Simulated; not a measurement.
# AlBH2 (triplet): trial inputs and their diagnosis

2 inputs are run for AlBH2 (triplet) as typed; the log has to tell whether the result can be used and what must change.

Method: the settings change from run to run; program: unnamed code, Gaussian basis.

9 further runs of the same task are left out: 1 that didn't finish, 8 set aside as unsound or not needed.

## (1) What is computed

The geometry is a PBE0/def2-TZVP stationary point (not a proven minimum) of the parent state, kept for this charge and spin.

4 atoms, charge 0, spin multiplicity 3.

Atoms are counted from 1 here; the program's logs count them from 0.

Bond lengths: B1–Al2 2.240 Å, B1–H3 1.206 Å, B1–H4 1.206 Å. Angles: Al2–B1–H3 123.6°, Al2–B1–H4 123.6°, H3–B1–H4 112.9°.

## (2) Input 1

Input file in.yaml:

```yaml
crystal:
  periodic: [false, false, false]
  atoms:
    - {symbol: B, position_ang: [0.000000, 0.000000, 1.484785]}
    - {symbol: Al, position_ang: [0.000000, 0.000000, -0.755666]}
    - {symbol: H, position_ang: [0.000000, 1.004980, 2.151421]}
    - {symbol: H, position_ang: [0.000000, -1.004980, 2.151421]}
basis:
  gaussian: {orbitals: cc-pVDZ}
magnetization: {spin_polarized: false, initial_magnetization: 2}
correlation: {active_space: {ras: {orbitals: [3, 2, 31], electrons: 28, max_holes: 2, max_particles: 2}, fixed_orbitals: true}}
accuracy: high
```

Started as:

```bash
> dft run in.yaml --threads 1 --pin off --events-out ev --progress --plain --max-ram 2393MiB
```

Standard output:

```text
Functional definition: HF
  name "HF"
  cite "Fock, Z. Phys. 61, 126 (1930) doi:10.1007/BF01340294"
  parent pbe
  exchange = exact_x
  correlation = 0
894 factors; integrals over basis functions are off by at most 3.1e-9 eV
mean field evaluation 1: about -7282.0193 eV, gradient 1.2e1 eV
mean field evaluation 2: about -7282.0409 eV, gradient 1.2e1 eV
mean field evaluation 4: about -7283.4070 eV, gradient 1.7e0 eV
mean field evaluation 8: about -7283.4529 eV, gradient 3.5e-1 eV
mean field evaluation 16: about -7283.4964 eV, gradient 1.3e0 eV
mean field evaluation 32: about -7282.9830 eV, gradient 4.0e-1 eV
mean field evaluation 64: about -7283.5078 eV, gradient 5.0e-1 eV
mean field -7283.53020460 eV, -267.6647980651 hartree, gradient 1.9e-8 eV, S^2 2.000000; 8 other end points of the search recorded, 0 dependent functions left out
reference -7283.53020460 eV, -267.6647980651 hartree; 11, 9 occupied and 31, 33 virtual orbitals, 894 factors
Error: 28 electrons in 36 orbitals form no window around the highest filled level of the reference
```

Run time: 0.39 s. Hardware: 1 thread of AMD EPYC 9R05, shared host.

What is wrong: The run stopped with an error. The electron count of the restricted space is wrong. Fix: count the correlated electrons again.

## (3) Input 2

Input file in.yaml:

```yaml
crystal:
  periodic: [false, false, false]
  atoms:
    - {symbol: B, position_ang: [0.000000, 0.000000, 1.484785]}
    - {symbol: Al, position_ang: [0.000000, 0.000000, -0.755666]}
    - {symbol: H, position_ang: [0.000000, 1.004980, 2.151421]}
    - {symbol: H, position_ang: [0.000000, -1.004980, 2.151421]}
basis:
  gaussian: {orbitals: cc-pVDZ}
magnetization: {spin_polarized: false, initial_magnetization: 2}
correlation: {method: ccsd(t), electrons: all}
```

The command is unchanged.

Standard output:

```text
Error: YAML parse error: error: line 11 column 23: unknown variant `ccsd(t)`, expected one of mp2, rpa, ccsd, ccsd_t, bccd, bccd_t, ccsdt, ccsdt_q, ccsdt_q_b, ccsdtq, fci, sc_nevpt2, fic_nevpt4_sd, fic_mrcisd_q, fic_mrcisd_q_relaxed
  --> <input>:11:23
   |
 9 |   gaussian: {orbitals: cc-pVDZ}
10 | magnetization: {spin_polarized: false, initial_magnetization: 2}
11 | correlation: {method: ccsd(t), electrons: all}
   |                       ^ unknown variant `ccsd(t)`, expected one of mp2, rpa, ccsd, ccsd_t, bccd, bccd_t, ccsdt, ccsdt_q, ccsdt_q_b, ccsdtq, fci, sc_nevpt2, fic_nevpt4_sd, fic_mrcisd_q, fic_mrcisd_q_relaxed
```

It took 0.03 s on 1 thread of AMD EPYC 9R05, shared host.

Diagnosis: The run was refused. The method's name isn't one that the program knows. Fix: name one from the list in the message.

## (4) How the runs ended

```tsv
input	level	ended	cause	time
1	CISD/cc-pVDZ	stopped by an error	the electron count of the restricted space is wrong	0.39 s
2	'ccsd(t)'/cc-pVDZ	refused	the method's name isn't one that the program knows	0.03 s
```

1 stopped by an error, 1 refused.
